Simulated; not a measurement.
**Question.** Bi$_{2}$Se$_{3}$ in space group R-3m (No. 166; Bi on 6c, Se on 3a, Se on 6c) is relaxed with r²SCAN+D4 (plane waves, PAW). What lattice parameters of the conventional cell result?

**Answer.** a = 4.149 Å, c = 29.480 Å.

**Question.** Give the free coordinates with the occupied sites.

**Answer.** In one choice of origin and axes:

```tsv
atom	site	symmetry	x	y	z
Bi	6c	3m	0.0000	0.0000	0.3990
Se	3a	-3m	0.0000	0.0000	0.0000
Se	6c	3m	0.0000	0.0000	0.2151
```

**Question.** Is it a metal or does it have a gap at this level?

**Answer.** A gap of 0.68 eV, direct.

Measured, for comparison: gap (eV) 0.30 [temperature not stated; as given in Sudong Park, Byungki Ryu, Journal of the Korean Physical Society (2016), arXiv:1610.06451] against 0.68; a (Å) 4.143 [temperature not stated; as given in Xin Luo, Michael B. Sullivan, Su Ying Quek, Physical Review B (2012), arXiv:1308.1523] against 4.149; c (Å) 28.636 [temperature not stated; as given in Xin Luo, Michael B. Sullivan, Su Ying Quek, Physical Review B (2012), arXiv:1308.1523] against 29.480. The calculation is for a static lattice.

Symmetry was held in the r²SCAN+D4 relaxation. Spin–orbit coupling, which strongly changes the gap of this compound, is left out.

Potentials: the later of the program's two PAW sets.
